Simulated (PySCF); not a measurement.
**PBE0/STO-3G run of CH4S (methanethiol)**

What is the vertical ionisation energy of CH4S (methanethiol) at PBE0/STO-3G? 

The calculation is run with PySCF 2.14.0.

5 further runs of the same task are left out: 5 set aside as unsound or not needed.

**What was measured.**

From NIST CCCBDB, for the gas: vertical ionisation energy 9.44 eV.

The runs below are set against these values where they give the same quantity.

### 1 The structure to begin with

CH4S has 6 atoms, charge 0, and is taken as a singlet. As SMILES, `CS`. The shape is that of a PBE0-D4/def2-TZVP optimisation.

Bond lengths: C1–S2 1.806 Å, C1–H3 1.089 Å, C1–H4 1.090 Å, C1–H5 1.089 Å, S2–H6 1.342 Å. Angles: C1–S2–H6 97.1°, S2–C1–H3 111.5°, S2–C1–H4 106.2°, S2–C1–H5 111.5°, H3–C1–H4 108.6°, H3–C1–H5 110.3°, H4–C1–H5 108.6°.

### 2 The energy at PBE0/STO-3G

Contents of run.py:

```python
from pyscf import gto, dft

mol = gto.M(
    atom=[
    ('C', (-0.144730, -0.282510, -0.375110)),
    ('S', (0.565000, 0.041950, 1.253720)),
    ('H', (-1.183620, 0.040360, -0.430010)),
    ('H', (-0.109440, -1.363350, -0.511920)),
    ('H', (0.439040, 0.186520, -1.166170)),
    ('H', (0.433740, 1.377050, 1.229490)),
],
    charge=0,
    verbose=3,
    spin=0,
    basis='sto-3g',
    max_memory=1860,
)

myscf = dft.RKS(mol, xc='pbe0')
myscf.grids.level = 5
myscf.conv_tol = 1e-10
myscf.kernel()
if not myscf.converged:
    myscf = myscf.newton().run(myscf.mo_coeff, myscf.mo_occ)

e_tot = myscf.e_tot
print(f'total energy: {e_tot:.8f} hartree')
```

Started as:

```sh
$ OMP_NUM_THREADS=1 python run.py
```

The log of the run:

```text
converged SCF energy = -433.628220793589
total energy: -433.62822079 hartree
```

Run time: 2.2 s. Hardware: 1 thread of Arm Neoverse V2, shared host; peak memory 0.19 GiB.

### 3 The doublet cation

Contents of input.py:

```python
from pyscf import gto, dft

mol = gto.Mole()
mol.atom = '''
C     -0.273500    -0.533867    -0.708855
S      1.067695     0.079274     2.369187
H     -2.236718     0.076269    -0.812601
H     -0.206812    -2.576358    -0.967389
H      0.829665     0.352472    -2.203742
H      0.819650     2.602247     2.323399
'''
mol.basis = 'sto-3g'
mol.verbose = 3
mol.charge = 1
mol.spin = 1
mol.unit = 'bohr'
mol.max_memory = 1860
mol.build()

myscf = dft.UKS(mol, xc='pbe0')
myscf.grids.level = 5
myscf.conv_tol = 1e-10
myscf.kernel()
if not myscf.converged:
    myscf = myscf.newton().run(myscf.mo_coeff, myscf.mo_occ)

e_final = myscf.e_tot
print('E = %.10f Eh' % e_final)
```

Started as:

```sh
$ OMP_NUM_THREADS=1 python input.py
```

The log of the run:

```text
WARN: HOMO -0.223143194093164 >= LUMO -0.223143194093165

converged SCF energy = -433.367417373087  <S^2> = 0.75209723  2S+1 = 2.0020961
E = -433.3674173731 Eh
```

It took 4.2 s on 1 thread of Arm Neoverse V2, shared host; peak memory 0.2 GiB.

### 4 What came out

At PBE0/STO-3G:

```
                                          quantity          value
                        singlet CH4S: total energy  -433.62822 Eh
                       singlet CH4S: dipole moment         1.02 D
                         singlet CH4S: HOMO energy       -3.40 eV
                         singlet CH4S: LUMO energy        7.15 eV
                       singlet CH4S: HOMO–LUMO gap       10.55 eV
                      doublet cation: total energy  -433.36742 Eh
doublet cation: HOMO energy (highest over α and β)      -15.51 eV
 doublet cation: LUMO energy (lowest over α and β)      -10.61 eV
                              doublet cation: ⟨S²⟩          0.752
vertical ionisation energy (to the doublet cation)       7.097 eV
```

Removing an electron at fixed nuclei costs 7.10 eV (685 kJ/mol). The negative HOMO energy of the first species, 3.40 eV, lies 3.70 eV below that difference. The measured vertical value is 9.44 eV (NIST CCCBDB): this level is 2.34 eV (25 %) too low. In a minimal basis such a difference can be off by several eV, whatever the method. Mulliken charges (doublet cation) run from -0.32 on C1 to +0.65 on S2; they depend strongly on the basis.
